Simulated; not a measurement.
In plane-wave PAW LDA, SrTiO$_{3}$ in the cubic perovskite structure (Pm-3m) relaxes to a = 3.854 Å. Sr has 12 nearest neighbours from 2.73 Å (cuboctahedral); Ti has 6 nearest neighbours from 1.93 Å (octahedral). Against the elements it lies at -3.37 eV/atom, with no fitted shifts.

The Kohn–Sham gap is 1.85 eV (indirect). The valence maximum lies at R and the conduction minimum at Γ.

An equation-of-state fit gives a bulk modulus of 202 GPa. The relaxed-ion elastic constants in GPa are C11 = 384, C12 = 111, C44 = 119. The elastic constants imply a Debye temperature near 712 K. Perturbation theory gives ε∞ = 6.30. Born charges are Sr +2.56, Ti +7.32, O -3.29 e. The phonon dispersion is unstable, down to 96i cm⁻¹. Without the LO–TO term the highest mode at Γ lies at 556 cm^-1.

Measured, for comparison: gap (eV) 3.59 [indirect; static lattice; as given in Anna Miglio, Véronique Brousseau-Couture, Emile Godbout et al., npj Computational Materials (2020), arXiv:2011.12765] against 1.85 (no spin–orbit coupling); a (Å) 3.890 [0 K or low temperature; 0 K; as given in D. I. Bilc, R. Orlando, R. Shaltaf et al., Physical Review B (2008), arXiv:0805.0753] against 3.854; ε∞ 5.20 [temperature not stated; as given in Aleksandr Pishtshev, Physica B Condensed Matter (2010), arXiv:1006.0353] against 6.30. The calculation is for a static lattice.

The LDA relaxation kept the symmetry of its start. The run is not spin-polarised. The references are the lowest solids computed at this level, not always the standard phases (solids in place of the gases). Spin–orbit coupling is left out wherever it is not named.

Potentials: the later of the program's two PAW sets.
